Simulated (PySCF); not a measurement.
# O3 (ozone): M06-2X/STO-6G

Aim: the vertical ionisation energy of O3 (ozone) at M06-2X/STO-6G, from 2 runs. The job is set up through a Python script.

The calculation is run with PySCF 2.14.0.

17 further runs of the same task are left out: 8 that didn't finish, 9 set aside as unsound or not needed.

## 1. The structure to begin with

O3: 3 atoms, total charge 0, spin state singlet. SMILES: `O=[O+][O-]`. Geometry: relaxed at PBE0-D4/def2-TZVP.

Bond lengths: O1–O2 1.238 Å, O2–O3 1.238 Å. Angles: O1–O2–O3 118.4°.

## 2. A single-point energy at M06-2X/STO-6G

input.py

```python
from pyscf import gto, dft

system = gto.M(
    atom='O 0.848700 -0.535900 0.409500; O -0.228900 -0.317600 -0.159400; O -0.619800 0.853500 -0.250100',
    basis='sto-6g',
    charge=0,
    verbose=3,
    spin=0,
    max_memory=1860,
)

myscf = dft.RKS(system)
myscf.xc = 'm06-2x'
myscf.grids.level = 5
myscf.conv_tol = 1e-10
myscf.kernel()
if not myscf.converged:
    myscf = myscf.newton().run(myscf.mo_coeff, myscf.mo_occ)

e_final = myscf.e_tot
print(f'total energy: {e_final:.8f} hartree')
```

Launch:

```
$ OMP_NUM_THREADS=1 python input.py
```

What it wrote:

```text
converged SCF energy = -224.386939463968
total energy: -224.38693946 hartree
```

Run time: 2.8 s. Hardware: 1 thread of Arm Neoverse V1, shared host; peak memory 0.18 GiB.

## 3. The doublet cation at the same level

calc.py

```python
from pyscf import gto, dft

mol = gto.Mole()
mol.atom = '''
O      1.603811    -1.012704     0.773843
O     -0.432558    -0.600177    -0.301222
O     -1.171252     1.612881    -0.472621
'''
mol.unit = 'bohr'
mol.spin = 1
mol.charge = 1
mol.basis = 'sto-6g'
mol.max_memory = 1860
mol.verbose = 4
mol.build()

mf = dft.UKS(mol)
mf.xc = 'm06-2x'
mf.conv_tol = 1e-10
mf.grids.level = 5
mf.kernel()
if not mf.converged:
    mf = mf.newton().run(mf.mo_coeff, mf.mo_occ)

e_final = mf.e_tot
print('Final energy', e_final)
```

Launch:

```
$ OMP_NUM_THREADS=1 python calc.py
```

What it wrote:

```text
PySCF version 2.14.0

[INPUT] num. atoms = 3
[INPUT] num. electrons = 23
[INPUT] charge = 1
[INPUT] spin (= nelec alpha-beta = 2S) = 1
[INPUT] symmetry False subgroup None
[INPUT] Mole.unit = bohr
[INPUT] Symbol           X                Y                Z      unit          X                Y                Z       unit  Magmom
[INPUT]  1 O      0.848700231823  -0.535899878208   0.409500080430 AA    1.603811000000  -1.012704000000   0.773843000000 Bohr   0.0
[INPUT]  2 O     -0.228899836001  -0.317599990918  -0.159399817828 AA   -0.432558000000  -0.600177000000  -0.301222000000 Bohr   0.0
[INPUT]  3 O     -0.619799866644   0.853499869126  -0.250100262602 AA   -1.171252000000   1.612881000000  -0.472621000000 Bohr   0.0

nuclear repulsion = 70.6416504516963
number of shells = 9
number of NR pGTOs = 90
number of NR cGTOs = 15
basis = sto-6g
ecp = {}

******** <class 'pyscf.dft.uks.UKS'> ********
method = UKS
initial guess = minao
damping factor = 0
level_shift factor = 0
DIIS = <class 'pyscf.scf.diis.CDIIS'>
diis_start_cycle = 1
diis_space = 8
diis_damp = 0
SCF conv_tol = 1e-10
SCF conv_tol_grad = None
SCF max_cycles = 50
direct_scf = True
direct_scf_tol = 1e-13
number electrons alpha = 12  beta = 11
XC library pyscf.dft.libxc version 7.0.0
    S. Lehtola, C. Steigemann, M. J.T. Oliveira, and M. A.L. Marques.,  SoftwareX 7, 1–5 (2018)
XC functionals = m06-2x
    Y. Zhao and D. G. Truhlar.,  Theor. Chem. Acc. 120, 215 (2008)
    Y. Zhao and D. G. Truhlar.,  Theor. Chem. Acc. 120, 215 (2008)
radial grids:
    Treutler-Ahlrichs [JCP 102, 346 (1995); DOI:10.1063/1.469408] (M4) radial grids

becke partition: Becke, JCP 88, 2547 (1988); DOI:10.1063/1.454033
pruning grids: <function nwchem_prune>
grids dens level: 5
symmetrized grids: False
atomic radii adjust function: <function treutler_atomic_radii_adjust>
small_rho_cutoff = 0
Set gradient conv threshold to 1e-05
tot grids = 128936
init E= -225.069521030006
[... the frontier-level lines of each cycle are left out ...]


cycle= 1 E= -223.82496615957  delta_E= 1.24  |g|= 0.596  |ddm|= 2.09
cycle= 2 E= -223.743268512433  delta_E= 0.0817  |g|= 0.68  |ddm|= 1.31
cycle= 3 E= -224.006340950603  delta_E= -0.263  |g|= 0.0311  |ddm|= 0.729
cycle= 4 E= -224.006936220341  delta_E= -0.000595  |g|= 0.00341  |ddm|= 0.0391
cycle= 5 E= -224.00695506239  delta_E= -1.88e-05  |g|= 0.00365  |ddm|= 0.0125
cycle= 6 E= -224.006960909475  delta_E= -5.85e-06  |g|= 0.00228  |ddm|= 0.00588
cycle= 7 E= -224.006965738211  delta_E= -4.83e-06  |g|= 0.000332  |ddm|= 0.00424
cycle= 8 E= -224.006966088919  delta_E= -3.51e-07  |g|= 7.46e-05  |ddm|= 0.00154
cycle= 9 E= -224.006966106992  delta_E= -1.81e-08  |g|= 2.53e-05  |ddm|= 0.000378
cycle= 10 E= -224.006966110024  delta_E= -3.03e-09  |g|= 2.57e-05  |ddm|= 0.000137
cycle= 11 E= -224.006966107146  delta_E= 2.88e-09  |g|= 1.85e-05  |ddm|= 0.000139
cycle= 12 E= -224.006966104526  delta_E= 2.62e-09  |g|= 6.73e-06  |ddm|= 0.000279
cycle= 13 E= -224.006966104743  delta_E= -2.16e-10  |g|= 7.71e-06  |ddm|= 2.48e-05
cycle= 14 E= -224.00696610389  delta_E= 8.53e-10  |g|= 1.44e-06  |ddm|= 0.000172
cycle= 15 E= -224.006966103884  delta_E= 6.08e-12  |g|= 1.89e-06  |ddm|= 2.72e-05
Extra cycle  E= -224.006966103863  delta_E= 2.05e-11  |g|= 6.32e-06  |ddm|= 8.69e-06
converged SCF energy = -224.006966103863  <S^2> = 0.76013567  2S+1 = 2.0101101
Final energy -224.00696610386325
```

Run time: 6.3 s. Hardware: 1 thread of Arm Neoverse V1, shared host; peak memory 0.19 GiB.

## 4. What came out

Level: M06-2X/STO-6G.

| quantity | value |
| --- | --- |
| singlet O3: total energy | -224.38694 Eh |
| singlet O3: dipole moment | 0.41 D |
| singlet O3: HOMO energy | -7.11 eV |
| singlet O3: LUMO energy | 0.40 eV |
| singlet O3: HOMO–LUMO gap | 7.52 eV |
| doublet cation: total energy | -224.00697 Eh |
| doublet cation: HOMO energy (highest over α and β) | -19.03 eV |
| doublet cation: LUMO energy (lowest over α and β) | -13.57 eV |
| doublet cation: ⟨S²⟩ | 0.760 |
| vertical ionisation energy (to the doublet cation) | 10.340 eV |

**Reading.** Removing an electron at fixed nuclei costs 10.34 eV (998 kJ/mol). −ε(HOMO) before ionisation, 7.11 eV, is 3.22 eV below this ionisation energy. In a minimal basis such a difference can be off by several eV, whatever the method. Mulliken charges (singlet O3) run from -0.08 on O1 to +0.15 on O2; they depend strongly on the basis.
